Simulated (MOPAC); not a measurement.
# C2H6O (dimethyl ether): PM7

Wanted: a structure relaxation of C2H6O (dimethyl ether). 

The calculation is run with MOPAC 23.2.5.

6 further runs of the same task are left out: 1 that didn't finish, 5 set aside as unsound or not needed.

**The experiment to reproduce.**

From NIST CCCBDB, for the gas: dipole moment 1.3 D.

From Active Thermochemical Tables, for the gas at 298.15 K: heat of formation -44 kcal/mol.

How close the calculation comes is told below.

## Step 1: The structure to begin with

C2H6O: 9 atoms, total charge 0, spin state singlet. SMILES: `COC`. All atoms were displaced at random from a relaxed shape. The run starts from this shape.

Bond lengths: C1–O2 1.400 Å, O2–C3 1.380 Å, C1–H4 1.103 Å, C1–H5 1.110 Å, C1–H6 1.109 Å, C3–H7 1.087 Å, C3–H8 1.099 Å, C3–H9 1.124 Å. Some angles: C1–O2–C3 112.4°, O2–C1–H4 112.0°, O2–C1–H5 108.0°, O2–C1–H6 111.4°, O2–C3–H7 111.8°, O2–C3–H8 108.8°, O2–C3–H9 111.3°, H4–C1–H5 107.2°, H4–C1–H6 109.6°, H5–C1–H6 108.4°.

## Step 2: A geometry optimisation at PM7

Input file job.mop:

```
pm7 gnorm=0.05 disp ef gradients mullik cycles=300 singlet aux(precision=6) threads=1
PM7 optimise
COC
C     -0.421865     0.871237    -0.631961
O      0.558329    -0.127018    -0.583361
C      0.476363    -0.888739     0.564914
H     -1.441373     0.450371    -0.631509
H     -0.296263     1.428223    -1.583945
H     -0.314349     1.586067     0.209298
H     -0.487488    -1.383887     0.652884
H      1.275055    -1.642823     0.547503
H      0.635768    -0.261812     1.484068
```

Command:

```console
$ mopac job.mop
```

job.out:

```text
MOPAC v23.2.5
PM7 CALCULATION RESULTS

 *  PM7        - The PM7 Hamiltonian to be used
 *  SINGLET    - SPIN STATE DEFINED AS A SINGLET
 *  EF         - USE EF ROUTINE FOR MINIMUM SEARCH
 *  THREADS=1  - MULTI-THREADING NOT USED
 *  CYCLES=    - DO A MAXIMUM OF 300 STEPS
 *  GNORM      - EXIT WHEN GRADIENT NORM DROPS BELOW 0.050
 *  AUX        - OUTPUT AUXILIARY INFORMATION
 *  GRADIENTS  - ALL GRADIENTS TO BE PRINTED
 *  DISP       - PRINT DISPERSION AND HYDROGEN BOND ENERGIES
 *  MULLIK     - THE MULLIKEN ANALYSIS TO BE PERFORMED
pm7 gnorm=0.05 disp ef gradients mullik cycles=300 singlet aux(precision=6) threads=1
 PM7 optimise
 COC
   ATOM   CHEMICAL          X               Y               Z
  NUMBER   SYMBOL      (ANGSTROMS)     (ANGSTROMS)     (ANGSTROMS)

     1       C         -0.42186500  *   0.87123700  *  -0.63196100  *
     2       O          0.55832900  *  -0.12701800  *  -0.58336100  *
     3       C          0.47636300  *  -0.88873900  *   0.56491400  *
     4       H         -1.44137300  *   0.45037100  *  -0.63150900  *
     5       H         -0.29626300  *   1.42822300  *  -1.58394500  *
     6       H         -0.31434900  *   1.58606700  *   0.20929800  *
     7       H         -0.48748800  *  -1.38388700  *   0.65288400  *
     8       H          1.27505500  *  -1.64282300  *   0.54750300  *
     9       H          0.63576800  *  -0.26181200  *   1.48406800  *

          CARTESIAN COORDINATES

    NO.       ATOM           X           Y           Z

     1         C         -0.4219      0.8712     -0.6320
     2         O          0.5583     -0.1270     -0.5834
     3         C          0.4764     -0.8887      0.5649
     4         H         -1.4414      0.4504     -0.6315
     5         H         -0.2963      1.4282     -1.5839
     6         H         -0.3143      1.5861      0.2093
     7         H         -0.4875     -1.3839      0.6529
     8         H          1.2751     -1.6428      0.5475
     9         H          0.6358     -0.2618      1.4841

           Empirical Formula: C2 H6 O  =     9 atoms

      MOLECULAR POINT GROUP   :   C2v

 SINGLET STATE CALCULATION

      RHF CALCULATION, NO. OF DOUBLY OCCUPIED LEVELS = 10

          Geometry optimization using EF

          DIAGONAL MATRIX USED AS START HESSIAN

 CYCLE:     1 TIME:   0.008 TIME LEFT:  2.00D  GRAD.:    70.314 HEAT: -42.96607
 CYCLE:     2 TIME:   0.000 TIME LEFT:  2.00D  GRAD.:    22.571 HEAT: -44.35570
 CYCLE:     3 TIME:   0.000 TIME LEFT:  2.00D  GRAD.:    17.129 HEAT: -44.55812
 CYCLE:     4 TIME:   0.008 TIME LEFT:  2.00D  GRAD.:    12.361 HEAT: -44.75706
 CYCLE:     5 TIME:   0.000 TIME LEFT:  2.00D  GRAD.:    11.940 HEAT: -44.82019
 CYCLE:     6 TIME:   0.000 TIME LEFT:  2.00D  GRAD.:     9.614 HEAT: -44.88780
 CYCLE:     7 TIME:   0.000 TIME LEFT:  2.00D  GRAD.:     8.221 HEAT: -44.90983
 CYCLE:     8 TIME:   0.000 TIME LEFT:  2.00D  GRAD.:     4.262 HEAT: -44.94381
 CYCLE:     9 TIME:   0.000 TIME LEFT:  2.00D  GRAD.:     3.826 HEAT: -44.95991
 CYCLE:    10 TIME:   0.008 TIME LEFT:  2.00D  GRAD.:     2.718 HEAT: -44.97746
 CYCLE:    11 TIME:   0.000 TIME LEFT:  2.00D  GRAD.:     2.408 HEAT: -44.99204
 CYCLE:    12 TIME:   0.000 TIME LEFT:  2.00D  GRAD.:     1.500 HEAT: -44.99653
 CYCLE:    13 TIME:   0.000 TIME LEFT:  2.00D  GRAD.:     0.880 HEAT: -44.99936
 CYCLE:    14 TIME:   0.000 TIME LEFT:  2.00D  GRAD.:     0.360 HEAT: -45.00033
 CYCLE:    15 TIME:   0.000 TIME LEFT:  2.00D  GRAD.:     0.286 HEAT: -45.00048
 CYCLE:    16 TIME:   0.008 TIME LEFT:  2.00D  GRAD.:     0.304 HEAT: -45.00070
 CYCLE:    17 TIME:   0.000 TIME LEFT:  2.00D  GRAD.:     0.272 HEAT: -45.00080
 CYCLE:    18 TIME:   0.000 TIME LEFT:  2.00D  GRAD.:     0.430 HEAT: -45.00145
 CYCLE:    19 TIME:   0.000 TIME LEFT:  2.00D  GRAD.:     0.403 HEAT: -45.00169
 CYCLE:    20 TIME:   0.000 TIME LEFT:  2.00D  GRAD.:     0.365 HEAT: -45.00241
 CYCLE:    21 TIME:   0.000 TIME LEFT:  2.00D  GRAD.:     0.210 HEAT: -45.00257
 CYCLE:    22 TIME:   0.008 TIME LEFT:  2.00D  GRAD.:     0.106 HEAT: -45.00269
 CYCLE:    23 TIME:   0.000 TIME LEFT:  2.00D  GRAD.:     0.050 HEAT: -45.00273
 CYCLE:    24 TIME:   0.000 TIME LEFT:  2.00D  GRAD.:     0.032 HEAT: -45.00273

     GRADIENT =  0.03201 IS LESS THAN CUTOFF =  0.05000

 -------------------------------------------------------------------------------
 pm7 gnorm=0.05 disp ef gradients mullik cycles=300 singlet aux(precision=6) threads=1
 PM7 optimise
 COC

     GEOMETRY OPTIMISED USING EIGENVECTOR FOLLOWING (EF).
     SCF FIELD WAS ACHIEVED

                              PM7 CALCULATION

          FINAL HEAT OF FORMATION =        -45.00273 KCAL/MOL =    -188.29144 KJ/MOL

          TOTAL ENERGY            =     -14335.32850 KCAL/MOL = ELECTRONIC ENERGY + CORE-CORE REPULSION
          ENERGY OF ATOMS         =      14290.46546 KCAL/MOL
                              SUM =        -44.86304 KCAL/MOL
          DISPERSION ENERGY       =         -0.13970 KCAL/MOL
                              SUM =        -45.00273 KCAL/MOL = FINAL HEAT OF FORMATION

          TOTAL ENERGY            =       -621.63868 EV
          ELECTRONIC ENERGY       =      -1790.56685 EV
          CORE-CORE REPULSION     =       1168.92817 EV
          COSMO AREA              =         88.59 SQUARE ANGSTROMS
          COSMO VOLUME            =         70.46 CUBIC ANGSTROMS

          GRADIENT NORM           =          0.03201          =       0.01067 PER ATOM
          IONIZATION POTENTIAL    =          9.949125 EV
          HOMO LUMO ENERGIES (EV) =         -9.949  2.462
          NO. OF FILLED LEVELS    =         10
          MOLECULAR WEIGHT        =         46.0688         POINT GROUP:  C2v

          MOLECULAR DIMENSIONS (Angstroms)

            Atom       Atom       Distance
            H     8    H     5     3.95159
            H     4    H     9     1.80381
            H     6    O     2     1.40050

          SCF CALCULATIONS        =         29

          WALL-CLOCK TIME         =      0.055 SECONDS
          COMPUTATION TIME        =      0.049 SECONDS

       FINAL  POINT  AND  DERIVATIVES

   PARAMETER     ATOM    TYPE            VALUE        GRADIENT
      1          1  C    CARTESIAN X    -0.437629     -0.009570  KCAL/ANGSTROM
      2          1  C    CARTESIAN Y     0.891406     -0.007512  KCAL/ANGSTROM
      3          1  C    CARTESIAN Z    -0.636375     -0.008386  KCAL/ANGSTROM
      4          2  O    CARTESIAN X     0.549884      0.002897  KCAL/ANGSTROM
      5          2  O    CARTESIAN Y    -0.120768      0.008090  KCAL/ANGSTROM
      6          2  O    CARTESIAN Z    -0.581654      0.007930  KCAL/ANGSTROM
      7          3  C    CARTESIAN X     0.475593      0.002734  KCAL/ANGSTROM
      8          3  C    CARTESIAN Y    -0.899511      0.011135  KCAL/ANGSTROM
      9          3  C    CARTESIAN Z     0.597616      0.006289  KCAL/ANGSTROM
     10          4  H    CARTESIAN X    -1.443308     -0.006574  KCAL/ANGSTROM
     11          4  H    CARTESIAN Y     0.460962     -0.004685  KCAL/ANGSTROM
     12          4  H    CARTESIAN Z    -0.637127     -0.008012  KCAL/ANGSTROM
     13          5  H    CARTESIAN X    -0.233670     -0.002155  KCAL/ANGSTROM
     14          5  H    CARTESIAN Y     1.382929     -0.001097  KCAL/ANGSTROM
     15          5  H    CARTESIAN Z    -1.596225     -0.001415  KCAL/ANGSTROM
     16          6  H    CARTESIAN X    -0.318994     -0.001851  KCAL/ANGSTROM
     17          6  H    CARTESIAN Y     1.602285     -0.009137  KCAL/ANGSTROM
     18          6  H    CARTESIAN Z     0.186591     -0.001922  KCAL/ANGSTROM
     19          7  H    CARTESIAN X    -0.482161      0.001307  KCAL/ANGSTROM
     20          7  H    CARTESIAN Y    -1.423837      0.004814  KCAL/ANGSTROM
     21          7  H    CARTESIAN Z     0.663898      0.001589  KCAL/ANGSTROM
     22          8  H    CARTESIAN X     1.294856      0.011206  KCAL/ANGSTROM
     23          8  H    CARTESIAN Y    -1.618557      0.006247  KCAL/ANGSTROM
     24          8  H    CARTESIAN Z     0.470112      0.000336  KCAL/ANGSTROM
     25          9  H    CARTESIAN X     0.645348      0.002005  KCAL/ANGSTROM
     26          9  H    CARTESIAN Y    -0.284982     -0.007857  KCAL/ANGSTROM
     27          9  H    CARTESIAN Z     1.486599      0.003590  KCAL/ANGSTROM

   ATOM   CHEMICAL          X               Y               Z
  NUMBER   SYMBOL      (ANGSTROMS)     (ANGSTROMS)     (ANGSTROMS)

     1       C         -0.43762881  *   0.89140590  *  -0.63637541  *
     2       O          0.54988446  *  -0.12076799  *  -0.58165418  *
     3       C          0.47559316  *  -0.89951122  *   0.59761591  *
     4       H         -1.44330777  *   0.46096231  *  -0.63712702  *
     5       H         -0.23366979  *   1.38292892  *  -1.59622480  *
     6       H         -0.31899433  *   1.60228497  *   0.18659060  *
     7       H         -0.48216138  *  -1.42383732  *   0.66389756  *
     8       H          1.29485600  *  -1.61855744  *   0.47011210  *
     9       H          0.64534766  *  -0.28498192  *   1.48659950  *

                             CARTESIAN COORDINATES

   1    C       -0.437628807     0.891405898    -0.636375407
   2    O        0.549884459    -0.120767992    -0.581654181
   3    C        0.475593156    -0.899511218     0.597615908
   4    H       -1.443307772     0.460962309    -0.637127023
   5    H       -0.233669792     1.382928918    -1.596224796
   6    H       -0.318994332     1.602284966     0.186590605
   7    H       -0.482161380    -1.423837321     0.663897561
   8    H        1.294855997    -1.618557442     0.470112101
   9    H        0.645347663    -0.284981919     1.486599496

           Empirical Formula: C2 H6 O  =     9 atoms

      MOLECULAR POINT GROUP   :   C2v

                  EIGENVALUES
 -29.59573 -24.83660 -23.26746 -16.30996 -15.97190 -15.76716 -13.58295 -12.72680
 -12.09107  -9.94912   2.46212   4.58680   5.54802   5.60471   5.64546   5.79166
   6.21666   6.43167

              NET ATOMIC CHARGES AND DIPOLE CONTRIBUTIONS

  ATOM NO.   TYPE          CHARGE      No. of ELECS.   s-Pop       p-Pop
    1          C          -0.206875        4.2069     1.08138     3.12550
    2          O          -0.356465        6.3565     1.88172     4.47474
    3          C          -0.206878        4.2069     1.08137     3.12551
    4          H           0.120312        0.8797     0.87969
    5          H           0.144471        0.8555     0.85553
    6          H           0.120330        0.8797     0.87967
    7          H           0.120309        0.8797     0.87969
    8          H           0.144469        0.8555     0.85553
    9          H           0.120327        0.8797     0.87967
 DIPOLE           X         Y         Z       TOTAL
 POINT-CHG.    -1.167     0.256     1.235     1.719
 HYBRID         0.064    -0.014    -0.068     0.095
 SUM           -1.103     0.242     1.167     1.624

          ATOMIC ORBITAL ELECTRON POPULATIONS

     Atom    s        px        py        pz
    1  C   1.08138   1.00374   0.97701   1.14475
    2  O   1.88172   1.55068   1.50710   1.41696
    3  C   1.08137   1.14426   1.03760   0.94365
    4  H   0.87969
    5  H   0.85553
    6  H   0.87967
    7  H   0.87969
    8  H   0.85553
    9  H   0.87967

           MULLIKEN POPULATION ANALYSIS

        MULLIKEN POPULATIONS AND CHARGES

      NO.  ATOM   POPULATION      CHARGE
        1    C     4.328403     -0.328403
        2    O     6.377779     -0.377779
        3    C     4.328407     -0.328407
        4    H     0.836600      0.163400
        5    H     0.809528      0.190472
        6    H     0.836575      0.163425
        7    H     0.836602      0.163398
        8    H     0.809529      0.190471
        9    H     0.836578      0.163422

          Chemical-Potential Equalization

          Energy                    =                  NaN   kcal/mol
          Pot(1)                    =                  NaN   eV
          Dipole correction(1)      =                  NaN   au

 *                    *
 * JOB ENDED NORMALLY *
 *                    *

 TOTAL JOB TIME:             0.05 SECONDS

 == MOPAC DONE ==
```

It took 0.08 s on 1 thread of Arm Neoverse N1, shared host.

Steps, from the record of the run:

| step | energy from the first frame kept (eV) | largest force (eV/Å) |
| --- | --- | --- |
| 0 | 0.0000 | 2.0899 |
| 1 | -0.0603 | 0.5966 |
| 2 | -0.0690 | 0.4764 |
| 3 | -0.0777 | 0.2834 |
| 4 | -0.0804 | 0.3814 |
| 5 | -0.0833 | 0.2239 |
| 6 | -0.0843 | 0.2274 |
| 7 | -0.0858 | 0.1065 |
| 8 | -0.0865 | 0.0757 |
| 9 | -0.0872 | 0.0679 |
| 10 | -0.0879 | 0.0548 |
| 11 | -0.0880 | 0.0375 |
| 12 | -0.0882 | 0.0241 |
| 13 | -0.0882 | 0.0079 |
| 14 | -0.0882 | 0.0070 |
| 15 | -0.0882 | 0.0062 |
| 16 | -0.0882 | 0.0053 |
| 17 | -0.0883 | 0.0093 |
| 18 | -0.0883 | 0.0089 |
| 19 | -0.0883 | 0.0091 |
| 20 | -0.0883 | 0.0046 |
| 21 | -0.0883 | 0.0029 |
| 22 | -0.0883 | 0.0011 |
| 23 | -0.0883 | 0.0006 |

After the run. Bond lengths: C1–O2 1.415 Å, O2–C3 1.415 Å, C1–H4 1.094 Å, C1–H5 1.097 Å, C1–H6 1.094 Å, C3–H7 1.094 Å, C3–H8 1.097 Å, C3–H9 1.094 Å. Some angles: C1–O2–C3 112.9°, O2–C1–H4 111.1°, O2–C1–H5 103.0°, O2–C1–H6 111.1°, O2–C3–H7 111.1°, O2–C3–H8 103.0°, O2–C3–H9 111.1°, H4–C1–H5 110.3°, H4–C1–H6 110.8°, H5–C1–H6 110.3°.

## Step 3: Results

At PM7:

| quantity | value |
| --- | --- |
| total energy at the end | -22.84480 Eh |
| dipole moment | 1.62 D |
| HOMO energy | -9.95 eV |
| LUMO energy | 2.46 eV |
| HOMO–LUMO gap | 12.41 eV |
| dispersion energy | -0.58 kJ/mol |
| heat of formation | -45.0 kcal/mol |

**Reading.** At the final geometry: Bond lengths: C1–O2 1.415 Å, O2–C3 1.415 Å, C1–H4 1.094 Å, C1–H5 1.097 Å, C1–H6 1.094 Å, C3–H7 1.094 Å, C3–H8 1.097 Å, C3–H9 1.094 Å. Some angles: C1–O2–C3 112.9°, O2–C1–H4 111.1°, O2–C1–H5 103.0°, O2–C1–H6 111.1°, O2–C3–H7 111.1°, O2–C3–H8 103.0°, O2–C3–H9 111.1°, H4–C1–H5 110.3°, H4–C1–H6 110.8°, H5–C1–H6 110.3°. The optimisation took 23 steps and changed the energy by -0.088 eV. Experiment gives 1.30 D for the dipole moment (NIST CCCBDB), so the computed value is 0.32 D (25 %) too high. The measured heat of formation at 298 K is -44.0 kcal/mol (Active Thermochemical Tables); the method is off by -1.0 kcal/mol.
